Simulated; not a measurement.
**Where PBE misses the lattice constant a: 17 values for a set of tetrahedrally bonded semiconductors and semimetals**

PBE was set against 17 reference values (zinc-blende AlAs, wurtzite AlN, zinc-blende AlP, cubic BN, zinc-blende BP, diamond, zinc-blende CuCl, zinc-blende GaAs, zinc-blende GaP, diamond-structure Ge, zinc-blende InAs, zinc-blende InP, zinc-blende InSb, 3C-SiC, diamond-structure Si, grey tin (α-Sn), wurtzite ZnO), measured values corrected to a static lattice or taken at low temperature (these still hold zero-point motion). Its mean error is +1.32 % and its mean absolute error 1.32 % (median 1.04 %); 1 of 17 lie within 0.5 %, and the value is above the reference in 17 of 17 cases.

All rows, largest deviation first (by %; values in Å; a dash: no usable value at that level):

```tsv
solid	reference	PBE	PBE error (%)	HSE06	PBE0	r²SCAN
grey tin (α-Sn)	6.477*	6.655	+2.75	6.556	6.544	6.566
zinc-blende InSb	6.468*	6.635	+2.58	6.546	6.538	6.556
zinc-blende InAs	6.047*	6.186	+2.31	6.108	6.101	6.109
diamond-structure Ge	5.644*	5.761	+2.07	5.685	5.678	5.675
zinc-blende GaAs	5.64*	5.745	+1.87	5.683	5.677	5.667
zinc-blende InP	5.858*	5.959	+1.73	5.901	5.895	5.907
zinc-blende AlAs	5.649*	5.728	+1.41	5.682	5.680	–
zinc-blende GaP	5.439*	5.506	+1.23	5.465	5.460	5.451
zinc-blende AlP	5.451*	5.508	+1.04	5.476	5.473	–
wurtzite ZnO	3.248	3.279	+0.95	3.250	3.248	3.235
diamond-structure Si	5.421*	5.470	+0.91	5.440	5.436	5.444
cubic BN	3.593*	3.625	+0.88	3.596	3.597	3.610
3C-SiC	4.346*	4.380	+0.78	4.349	4.348	4.356
wurtzite AlN	3.111	3.130	+0.60	3.105	3.105	3.107
diamond	3.553* (3.543–3.555)	3.572	+0.53	3.546	3.545	3.560
zinc-blende BP	4.525*	4.548	+0.52	4.524	4.523	4.537
zinc-blende CuCl	5.409	5.424	+0.27	5.448	5.442	–
```

A star marks references brought to a static lattice; the others are low-temperature values that still hold zero-point motion, which matters most for light elements.

Spin–orbit coupling is left out, also for the solids with elements from indium on (zinc-blende InAs, zinc-blende InP, zinc-blende InSb, grey tin (α-Sn)); its size isn't shown.

Brackets give the range of the sources taken for a reference, where it is wide; it can hold other temperatures.

Differences are worked out from unrounded values.

Programs: an electronic-structure code.

The program's runs of these crystals have no spin polarisation.

Caveats: the gap of the solid is closed in this run (PBE: diamond-structure Ge, zinc-blende InAs, zinc-blende InSb). The program's density-functional and Hartree–Fock values are scalar-relativistic unless marked +SOC, with PAW data made under PBE.

Not in this set, of the tetrahedrally bonded semiconductors and semimetals with a reference value in our tables and a result at some level: 22 for a reference at room or unstated temperature; 2 for a high-temperature or high-pressure phase; 1 for a cell known from the COD alone. These can be a level's best or worst cases. At least 6 more with a reference value are held back for tests. Layered and molecular crystals are counted apart. The metals Ce to Yb are counted apart.

References as tabulated in Mejia-Rodriguez and Trickey (2018), arXiv:1807.09216; arXiv:1206.3780; Goldzak et al. (2022), arXiv:2208.04865.
